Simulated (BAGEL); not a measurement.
**HF/aug-cc-pVDZ (density fitting with cc-pvqz-jkfit) run of CH2ClF (chlorofluoromethane)**

What is the vertical ionisation energy of CH2ClF (chlorofluoromethane) at HF/aug-cc-pVDZ (density fitting with cc-pvqz-jkfit)? 

Program for the calculation: BAGEL 1.2.2.

2 further runs of the same task are left out: 2 set aside as unsound or not needed. Runs told in other sessions of the task aren't counted.

**What was measured.**

NIST CCCBDB quotes, for the gas: dipole moment 1.82 D.

The results are compared with them further down.

### Step 1. The system as given

CH2ClF: 5 atoms, total charge 0, spin state singlet. SMILES: `FCCl`. The coordinates come from a PBE0-D4/def2-TZVP relaxation.

Bond lengths: F1–C2 1.355 Å, C2–Cl3 1.766 Å, C2–H4 1.089 Å, C2–H5 1.089 Å. Angles: F1–C2–Cl3 110.5°, F1–C2–H4 109.3°, F1–C2–H5 109.3°, Cl3–C2–H4 107.8°, Cl3–C2–H5 107.8°, H4–C2–H5 112.3°.

### Step 2. The energy at HF/aug-cc-pVDZ (density fitting with cc-pvqz-jkfit)

hf.json

```json
{ "bagel" : [

{
  "title" : "molecule",
  "basis" : "aug-cc-pvdz.json",
  "df_basis" : "cc-pvqz-jkfit",
  "angstrom" : true,
  "geometry" : [
    { "atom" : "F", "xyz" : [   -0.970450,    0.560520,    0.766500 ] },
    { "atom" : "C", "xyz" : [    0.083560,    0.089320,    0.058070 ] },
    { "atom" : "Cl", "xyz" : [   -0.422970,   -1.232890,   -0.998060 ] },
    { "atom" : "H", "xyz" : [    0.832130,   -0.302600,    0.745580 ] },
    { "atom" : "H", "xyz" : [    0.477720,    0.885670,   -0.572080 ] }
  ]
},
{ "title" : "hf" },
{ "title" : "print", "file" : "orbitals.molden", "orbitals" : true }

]}
```

The basis set aug-cc-pVDZ is read from a file made from the Basis Set Exchange's data (not shown).

Command:

```sh
$ BAGEL_NUM_THREADS=1 BAGEL hf.json > hf.out
```

The program printed:

```text
* using 1 threads per process

  ===============================================================
  ===============================================================

  *** Geometry ***

  { "atom" : "F", "xyz" : [     -1.833885,      1.059229,      1.448475 ] },
  { "atom" : "C", "xyz" : [      0.157906,      0.168790,      0.109736 ] },
  { "atom" : "Cl", "xyz" : [     -0.799297,     -2.329824,     -1.886060 ] },
  { "atom" : "H", "xyz" : [      1.572498,     -0.571831,      1.408942 ] },
  { "atom" : "H", "xyz" : [      0.902760,      1.673674,     -1.081075 ] },

  Number of auxiliary basis functions:      462

  Since a DF basis is specified, we compute 2- and 3-index integrals:
    o Being stored without compression. Storage requirement is 0.031 GB

  Number of basis functions:       91
  Number of electrons      :       34

    * METHOD: MOLECULE                             0.22

  *** RHF ***

  === Nuclear Repulsion ===
   101.6698891955

      * DIIS with orbital gradients will be used.

  === RHF iteration (aug-cc-pvdz.json) ===
      0       -597.83595184          0.01353576           0.05
      1       -597.93879197          0.00945482           0.06
      2       -597.98123831          0.00151081           0.05
      3       -597.98270655          0.00051236           0.05
      4       -597.98283936          0.00012178           0.05
      5       -597.98285545          0.00004789           0.05
      6       -597.98285718          0.00001346           0.05
      7       -597.98285735          0.00000296           0.05
      8       -597.98285736          0.00000072           0.05
      9       -597.98285736          0.00000029           0.05
     10       -597.98285736          0.00000011           0.05
     11       -597.98285736          0.00000004           0.05
     12       -597.98285736          0.00000001           0.05
     13       -597.98285736          0.00000000           0.05
    * SCF iteration converged.

    * Permanent dipole moment:
           (   -0.751946,    -0.282658,    -0.052649) a.u.

    * METHOD: HF                                   0.88

    * METHOD: PRINT                                0.02

  ===============================================================
```

Run time: 1.3 s. Hardware: 1 thread of Arm Neoverse V1, shared host.

### Step 3. The doublet cation, same level

input.json

```json
{ "bagel" : [

{
  "title" : "molecule",
  "basis" : "aug-cc-pvdz.json",
  "df_basis" : "cc-pvqz-jkfit",
  "angstrom" : true,
  "geometry" : [
    { "atom" : "F", "xyz" : [   -0.970450,    0.560520,    0.766500 ] },
    { "atom" : "C", "xyz" : [    0.083560,    0.089320,    0.058070 ] },
    { "atom" : "Cl", "xyz" : [   -0.422970,   -1.232890,   -0.998060 ] },
    { "atom" : "H", "xyz" : [    0.832130,   -0.302600,    0.745580 ] },
    { "atom" : "H", "xyz" : [    0.477720,    0.885670,   -0.572080 ] }
  ]
},
{
  "title" : "uhf",
  "charge" : 1,
  "nopen" : 1
},
{
  "title" : "print",
  "file" : "orbitals.molden",
  "orbitals" : true
}

]}
```

The basis set aug-cc-pVDZ is read from a file made from the Basis Set Exchange's data (not shown).

Command:

```sh
$ BAGEL_NUM_THREADS=1 BAGEL input.json > input.out
```

The program printed:

```text
* using 1 threads per process

  ===============================================================
  ===============================================================

  *** Geometry ***

  { "atom" : "F", "xyz" : [     -1.833885,      1.059229,      1.448475 ] },
  { "atom" : "C", "xyz" : [      0.157906,      0.168790,      0.109736 ] },
  { "atom" : "Cl", "xyz" : [     -0.799297,     -2.329824,     -1.886060 ] },
  { "atom" : "H", "xyz" : [      1.572498,     -0.571831,      1.408942 ] },
  { "atom" : "H", "xyz" : [      0.902760,      1.673674,     -1.081075 ] },

  Number of auxiliary basis functions:      462

  Since a DF basis is specified, we compute 2- and 3-index integrals:
    o Being stored without compression. Storage requirement is 0.031 GB

  Number of basis functions:       91
  Number of electrons      :       34

    * METHOD: MOLECULE                             0.21

  *** Open-shell HF ***

  === Nuclear Repulsion ===
   101.6698891955

      * DIIS with orbital gradients will be used.

  === UHF iteration (aug-cc-pvdz.json) ===
      0       -597.39355176          0.03049275           0.10
      1       -597.49603566          0.02281695           0.11
      2       -597.53997049          0.01430531           0.11
      3       -597.57271714          0.00301069           0.10
      4       -597.58058070          0.00146244           0.10
      5       -597.58271829          0.00064267           0.10
      6       -597.58308133          0.00021884           0.10
      7       -597.58309470          0.00005178           0.10
      8       -597.58309787          0.00002088           0.10
      9       -597.58309870          0.00000594           0.10
     10       -597.58309887          0.00000189           0.10
     11       -597.58309894          0.00000110           0.11
     12       -597.58309897          0.00000058           0.11
     13       -597.58309898          0.00000020           0.11
     14       -597.58309898          0.00000007           0.11
     15       -597.58309898          0.00000003           0.10
     16       -597.58309898          0.00000001           0.10
    * SCF iteration converged.

    * S^2 (UHF) is 0.7598

    * Permanent dipole moment:
           (   -0.974464,     0.505329,     0.717811) a.u.

    * METHOD: UHF                                  1.90

    * METHOD: PRINT                                0.02

  ===============================================================
```

Wall time 2.3 s (1 thread of Arm Neoverse V1, shared host).

### Step 4. Outcome

At HF/aug-cc-pVDZ (density fitting with cc-pvqz-jkfit):

```
                                          quantity          value
                      singlet CH2ClF: total energy  -597.98286 Eh
                     singlet CH2ClF: dipole moment         2.05 D
                       singlet CH2ClF: HOMO energy      -12.37 eV
                       singlet CH2ClF: LUMO energy        0.93 eV
                     singlet CH2ClF: HOMO–LUMO gap       13.30 eV
                      doublet cation: total energy  -597.58310 Eh
                              doublet cation: ⟨S²⟩          0.760
vertical ionisation energy (to the doublet cation)      10.878 eV
```

What this shows: Removing an electron at fixed nuclei costs 10.88 eV (251 kcal/mol). The negative HOMO energy of the first species, 12.37 eV, lies 1.49 eV above that difference. At HF/aug-cc-pVDZ: The measured dipole moment is 1.82 D (NIST CCCBDB); the computed value is 0.23 D (12 %) too high.
